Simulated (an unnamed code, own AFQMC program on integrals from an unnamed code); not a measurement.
# SiHF2 (quartet): AFQMC on the coupled-cluster ladder, cc-pVDZ, part 2 of 2

unnamed code, Gaussian basis, and an in-house AFQMC program on its integrals; all values are calculated; cc-pVDZ, frozen cores. The steps go on from the part before.

**10. CCSD(T) on UHF**

File in.yaml:

```yaml
crystal:
  periodic: [false, false, false]
  atoms:
    - {symbol: Si, position_ang: [-0.130217, -0.507043, 0.000000]}
    - {symbol: F, position_ang: [0.070738, 0.415258, -1.281724]}
    - {symbol: F, position_ang: [0.070738, 0.415259, 1.281724]}
    - {symbol: H, position_ang: [0.961743, -1.525831, 0.000001]}
basis:
  gaussian: {orbitals: def2-TZVPP}
magnetization: {spin_polarized: true, initial_magnetization: 3}
correlation: {method: ccsd_t, electrons: outside_noble_gas}
```

Started as:

```
dft run in.yaml --threads 1 --pin off --events-out ev --progress --plain --max-ram 16896MiB --backend cuda --devices 0, --max-vram 18GiB
```

Output:

```text
Functional definition: HF
  name "HF"
  cite "Fock, Z. Phys. 61, 126 (1930) doi:10.1007/BF01340294"
  parent pbe
  exchange = exact_x
  correlation = 0
736 factors; integrals over basis functions are off by at most 1.0e-3 eV
mean field evaluation 1: about -13283.0951 eV, gradient 2.0e1 eV
mean field evaluation 2: about -13283.1104 eV, gradient 2.0e1 eV
mean field evaluation 4: about -13285.7885 eV, gradient 4.7e0 eV
mean field evaluation 8: about -13286.3025 eV, gradient 1.6e-1 eV
mean field evaluation 16: about -13283.0950 eV, gradient 2.0e1 eV
mean field evaluation 32: about -13285.4706 eV, gradient 2.4e-6 eV
mean field evaluation 64: about -13286.2493 eV, gradient 1.3e0 eV
mean field evaluation 96: about -13283.5369 eV, gradient 5.3e-2 eV
mean field evaluation 128: about -13283.2580 eV, gradient 8.1e-3 eV
mean field evaluation 160: about -13282.6868 eV, gradient 1.4e0 eV
mean field evaluation 192: about -13281.8482 eV, gradient 8.6e-3 eV
mean field evaluation 224: about -13280.8100 eV, gradient 2.9e-2 eV
mean field evaluation 256: about -13283.5378 eV, gradient 1.8e-2 eV
mean field evaluation 288: about -13283.2580 eV, gradient 7.9e-3 eV
mean field evaluation 320: about -13284.7077 eV, gradient 1.9e0 eV
mean field evaluation 352: about -13282.0211 eV, gradient 1.0e0 eV
mean field evaluation 384: about -13281.8468 eV, gradient 8.5e-2 eV
mean field evaluation 416: about -13281.3053 eV, gradient 1.4e-2 eV
mean field evaluation 448: about -13285.4552 eV, gradient 1.1e-1 eV
mean field -13286.30108654 eV, -488.2625591521 hartree, gradient 1.5e-6 eV, S^2 3.754595; 10 other end points of the search recorded, 0 dependent functions left out
determinant -13286.30108654 eV, -488.2625591521 hartree, with singles and doubles -13302.23756954 eV, -488.8482141001 hartree
determinant -13285.47057598 eV, -488.2320384518 hartree, with singles and doubles -13301.52448253 eV, -488.8220086359 hartree
determinant -13284.48791496 eV, -488.1959263255 hartree, with singles and doubles -13300.35707922 eV, -488.7791073556 hartree
determinant -13283.53788259 eV, -488.1610132800 hartree, with singles and doubles -13300.03175447 eV, -488.7671518916 hartree
determinant -13283.25800282 eV, -488.1507278881 hartree, with singles and doubles -13299.81342678 eV, -488.7591284969 hartree
determinant -13282.94597630 eV, -488.1392611248 hartree, with singles and doubles -13299.65612507 eV, -488.7533477655 hartree
7 core orbitals not correlated: weight in the atoms' cores, before any rotation towards them, 1.000 or more for the frozen orbitals, at most 0.000 for the correlated occupied ones
reference -13286.30108654 eV, -488.2625591521 hartree; 11, 8 occupied and 100, 103 virtual orbitals, 736 factors
second order -15.84009796 eV of doubles, -0.00000000 eV of singles
cycle   1  -15.96314354 eV  change    -1.9e0 eV  update   2.3e-2
cycle   2  -16.00318325 eV  change   -4.0e-2 eV  update   8.4e-3
cycle   3  -16.00781303 eV  change   -4.6e-3 eV  update   5.1e-3
cycle   4  -16.01351821 eV  change   -5.7e-3 eV  update   3.6e-3
cycle   5  -16.01736717 eV  change   -3.8e-3 eV  update   1.5e-3
cycle   6  -16.01858002 eV  change   -1.2e-3 eV  update   8.4e-4
cycle   7  -16.01858995 eV  change   -9.9e-6 eV  update   3.5e-4
cycle   8  -16.01845785 eV  change    1.3e-4 eV  update   1.9e-4
cycle   9  -16.01846844 eV  change   -1.1e-5 eV  update   7.6e-5
cycle  10  -16.01844202 eV  change    2.6e-5 eV  update   3.2e-5
cycle  11  -16.01846747 eV  change   -2.5e-5 eV  update   1.4e-5
cycle  12  -16.01846298 eV  change    4.5e-6 eV  update   4.9e-6
perturbative correction -0.52853027 eV, -0.0194231291 hartree
Total energy: -13302.84807980 eV, -488.8706499382 hartree
```

Run time: 23 s. Hardware: 1 × NVIDIA H100 80GB HBM3 with 1 thread of AMD EPYC 7R13 (Zen 3), shared host; peak host memory 1.5 GiB.

From the report: ⟨S²⟩ of the determinant 3.755 (pure quartet: 3.75); correlation -16.5470 eV; T1 0.026; largest double amplitude 0.03.

**11. CCSD(T) on UHF**

Changes to in.yaml since step 10:

```diff
@@ -8,3 +8,3 @@
 basis:
-  gaussian: {orbitals: def2-TZVPP}
+  gaussian: {orbitals: "def2-QZVPP.json"}
 magnetization: {spin_polarized: true, initial_magnetization: 3}
```

Same command.

Output:

```text
Functional definition: HF
  name "HF"
  cite "Fock, Z. Phys. 61, 126 (1930) doi:10.1007/BF01340294"
  parent pbe
  exchange = exact_x
  correlation = 0
1306 factors; integrals over basis functions are off by at most 8.9e-4 eV
mean field evaluation 1: about -13283.6614 eV, gradient 2.1e1 eV
mean field evaluation 2: about -13283.6658 eV, gradient 2.1e1 eV
mean field evaluation 4: about -13286.4331 eV, gradient 4.7e0 eV
mean field evaluation 8: about -13286.9619 eV, gradient 1.8e-1 eV
mean field evaluation 16: about -13283.6611 eV, gradient 2.1e1 eV
mean field evaluation 32: about -13286.2520 eV, gradient 8.2e-7 eV
mean field evaluation 64: about -13286.2520 eV, gradient 1.5e-3 eV
mean field evaluation 96: about -13285.4062 eV, gradient 4.0e-1 eV
mean field evaluation 128: about -13283.9198 eV, gradient 6.4e-3 eV
mean field evaluation 160: about -13281.7288 eV, gradient 1.3e-1 eV
mean field evaluation 192: about -13286.2439 eV, gradient 1.8e-1 eV
mean field evaluation 224: about -13284.1684 eV, gradient 1.0e-3 eV
mean field evaluation 256: about -13285.7780 eV, gradient 1.1e0 eV
mean field evaluation 288: about -13283.5812 eV, gradient 8.7e-3 eV
mean field evaluation 320: about -13283.2613 eV, gradient 4.4e0 eV
mean field evaluation 352: about -13282.5170 eV, gradient 1.2e-1 eV
mean field evaluation 384: about -13281.9441 eV, gradient 3.5e-2 eV
mean field evaluation 416: about -13283.1677 eV, gradient 1.7e1 eV
mean field evaluation 448: about -13284.1026 eV, gradient 9.6e-1 eV
mean field evaluation 480: about -13283.9136 eV, gradient 1.2e-1 eV
mean field -13286.96194544 eV, -488.2868452686 hartree, gradient 1.3e-6 eV, S^2 3.754537; 10 other end points of the search recorded, 0 dependent functions left out
determinant -13286.96194544 eV, -488.2868452686 hartree, with singles and doubles -13304.45517874 eV, -488.9297097352 hartree
determinant -13286.25197472 eV, -488.2607543258 hartree, with singles and doubles -13303.85015161 eV, -488.9074753982 hartree
determinant -13285.38515428 eV, -488.2288992623 hartree, with singles and doubles -13302.76403810 eV, -488.8675614627 hartree
determinant -13284.16842695 eV, -488.1841853575 hartree, with singles and doubles -13302.16461013 eV, -488.8455328913 hartree
determinant -13283.91977136 eV, -488.1750474332 hartree, with singles and doubles -13301.99022734 eV, -488.8391244421 hartree
determinant -13283.58120128 eV, -488.1626052123 hartree, with singles and doubles -13301.79380123 eV, -488.8319059157 hartree
7 core orbitals not correlated: weight in the atoms' cores, before any rotation towards them, 1.000 or more for the frozen orbitals, at most 0.000 for the correlated occupied ones
reference -13286.96194544 eV, -488.2868452686 hartree; 11, 8 occupied and 196, 199 virtual orbitals, 1306 factors
second order -17.36361574 eV of doubles, -0.00000000 eV of singles
cycle   1  -17.35528816 eV  change    -2.0e0 eV  update   2.6e-2
cycle   2  -17.40806411 eV  change   -5.3e-2 eV  update   8.6e-3
cycle   3  -17.40740030 eV  change    6.6e-4 eV  update   5.2e-3
cycle   4  -17.41312133 eV  change   -5.7e-3 eV  update   3.3e-3
cycle   5  -17.41774000 eV  change   -4.6e-3 eV  update   1.8e-3
cycle   6  -17.41851171 eV  change   -7.7e-4 eV  update   7.7e-4
cycle   7  -17.41858271 eV  change   -7.1e-5 eV  update   3.5e-4
cycle   8  -17.41867806 eV  change   -9.5e-5 eV  update   1.8e-4
cycle   9  -17.41861541 eV  change    6.3e-5 eV  update   7.7e-5
cycle  10  -17.41857043 eV  change    4.5e-5 eV  update   3.4e-5
cycle  11  -17.41860402 eV  change   -3.4e-5 eV  update   1.6e-5
cycle  12  -17.41859273 eV  change    1.1e-5 eV  update   5.9e-6
perturbative correction -0.63030962 eV, -0.0231634514 hartree
Total energy: -13305.01084779 eV, -488.9501301960 hartree
```

It took 41 s on 1 × NVIDIA H100 80GB HBM3 with 1 thread of AMD EPYC 7R13 (Zen 3), shared host; peak host memory 1.5 GiB.

From the report: ⟨S²⟩ of the determinant 3.755 (pure quartet: 3.75); correlation -18.0489 eV; T1 0.025; largest double amplitude 0.03.

**12. Phaseless AFQMC, CISD trial on UHF**

It reads the integrals that the CCSD(T) run on this determinant wrote.

Started as:

```
afqmc ham --method phaseless --trial cisd --walkers 4000 --populations 20 --least-time 60 --time-step 0.005 --steps-per-block 50 --equilibration-blocks 28 --max-blocks 4000 --target-error 0.00026 --factor-cut 1e-05 --start spin_pure --seed 5008 --release-times 0.24,0.51,0.99,1.5 --release-step 0.03 --release-every 4 --taylor-order 6
```

Output:

```text
orbitals 44  electrons 11 8  factors 329 of 485
reference energy -488.11910267 Eh
CCSD correlation -0.45060334 Eh in 16 cycles, weight of the determinant in the CISD state 0.8659
energy of the start -488.569515 Eh
 block  time / (1/Eh)  mean weight  energy / Eh
     1     0.250  1.0001  -488.564616
     2     0.500  0.9996  -488.572037
     3     0.750  0.9995  -488.575412
     4     1.000  0.9999  -488.578099
     5     1.250  1.0000  -488.578075
     6     1.500  1.0002  -488.578044
     7     1.750  1.0000  -488.579492
     8     2.000  1.0003  -488.578529
     9     2.250  0.9992  -488.579116
    10     2.500  1.0005  -488.580808
    11     2.750  1.0000  -488.580258
    13     3.250  0.9998  -488.581973
    15     3.750  1.0000  -488.578414
    17     4.250  0.9997  -488.580314
    19     4.750  0.9996  -488.582324
    21     5.250  1.0009  -488.583200
    23     5.750  0.9998  -488.580722
    25     6.250  1.0003  -488.580922
    27     6.750  1.0003  -488.581384
    29     7.250  0.9998  -488.581317
    31     7.750  0.9997  -488.580620
    33     8.250  1.0000  -488.581147
    35     8.750  1.0002  -488.580847
    37     9.250  0.9998  -488.581077
    39     9.750  0.9999  -488.580536
    41    10.250  1.0002  -488.581844
    43    10.750  1.0003  -488.580104
    45    11.250  0.9994  -488.579937
    47    11.750  0.9997  -488.578928
    49    12.250  0.9994  -488.579559
    51    12.750  1.0000  -488.581132
    53    13.250  1.0000  -488.581775
    55    13.750  0.9998  -488.583130
    57    14.250  0.9999  -488.581168
    59    14.750  1.0005  -488.579734
    61    15.250  1.0002  -488.583364
    63    15.750  0.9996  -488.581508
    65    16.250  1.0007  -488.581439
    67    16.750  0.9996  -488.580169
    69    17.250  0.9994  -488.578889
    71    17.750  1.0009  -488.578629
    73    18.250  1.0001  -488.579867
    75    18.750  1.0003  -488.579586
    77    19.250  0.9999  -488.581438
    79    19.750  0.9995  -488.578449
    81    20.250  0.9991  -488.581384
    83    20.750  1.0000  -488.582443
    85    21.250  0.9998  -488.579185
    87    21.750  1.0004  -488.580795
    89    22.250  0.9999  -488.581282
error from the spread of 20 populations
released: time / (1/Eh)  energy / Eh  error  mean overlap
  0.24  -488.581244  0.000317  1.0024
  0.51  -488.581828  0.000393  1.0016
  0.99  -488.581832  0.000538  1.0063
  1.50  -488.581170  0.000643  1.0128
energy -488.580629 +/- 0.000231 Eh
```

Hardware: 1 × NVIDIA H100 80GB HBM3 with 2 threads of AMD EPYC 7R13 (Zen 3), shared host.

Energy -13294.9562 ± 0.0063 eV. Caveats: constraint bias not in the error.

**13. AFQMC on the ladder**

On the UHF determinant, counted from CCSD(T) (a yardstick, not exact):

| level | energy (eV) | from CCSD(T) (kcal/mol) | statistical error (kcal/mol) |
| --- | --- | --- | --- |
| HF | -13282.3974 | +288.86 |  |
| MP2 | -13294.3994 | +12.09 |  |
| CCSD | -13294.6590 | +6.10 |  |
| CCSD(T) | -13294.9235 | 0.00 |  |
| Phaseless AFQMC, CISD trial, step 0.005, 4000 walkers | -13294.9562 | -0.75 | 0.15 |

The functionals' totals stand on their own zeros and serve differences with other points: PBE -13310.848 eV; r2SCAN -13317.088 eV; PBE0 -13311.264 eV; B3LYP -13320.086 eV; wB97M-V -13317.377 eV; B2PLYP -13312.146 eV.

**14. Results**

This closing draws on all 2 parts.

| quantity | value |
| --- | --- |
| Phaseless AFQMC, CISD trial on UHF from CCSD(T) | -0.75 ± 0.15 kcal/mol |

In words: On UHF the phaseless walk with the CISD trial lies -0.75 kcal/mol from CCSD(T), 5 times its error bar. Error bars are statistical and leave out the constraint, the time step and what remains of the start.
